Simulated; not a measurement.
According to DFT-r²SCAN with PAW potentials, InAs in the zinc blende structure (F-43m) relaxes to a = 6.108 Å. In has 4 nearest neighbours from 2.64 Å (tetrahedral); As has 4 nearest neighbours from 2.64 Å (tetrahedral).

The Kohn–Sham gap is 0.08 eV (direct). The valence maximum lies at Γ and the conduction minimum at Γ. The screened hybrid HSE06 puts the gap at 0.36 eV. Gap from r²SCAN with spin–orbit coupling: none (metallic).

The bulk modulus is 57.2 GPa. The relaxed-ion elastic constants in GPa are C11 = 83.0, C12 = 45.1, C44 = 37.9. The elastic constants imply a Debye temperature near 248 K. The phonon dispersion is stable (no imaginary branch). Without the LO–TO term the highest mode at Γ lies at 26.1 meV. Bader charges are In +0.84, As -0.84 e.

Measured, for comparison: gap (eV) 0.44 [E0, Γ; static lattice; as given in arXiv:2302.06325] against 0.08 (0.00 with spin–orbit coupling); HSE06 0.36; a (Å) 6.047 [static lattice; 0 K; as given in Daniel Mejia-Rodriguez, S. B. Trickey, Physical review. B. (2018), arXiv:1807.09216] against 6.108; B₀ (GPa) 58.6 [static lattice; 0 K; as given in Daniel Mejia-Rodriguez, S. B. Trickey, Physical review. B. (2018), arXiv:1807.09216] against 57.2. The calculation is for a static lattice.

The cell was relaxed with r²SCAN under the symmetry of its start. Scalar-relativistic: spin–orbit coupling is off unless named, which matters more the heavier the elements.

Potentials: the earlier of the program's two PAW sets. The files were generated under PBE; for other functionals the program regenerates the frozen cores, and for LDA and PBEsol the local potential too.
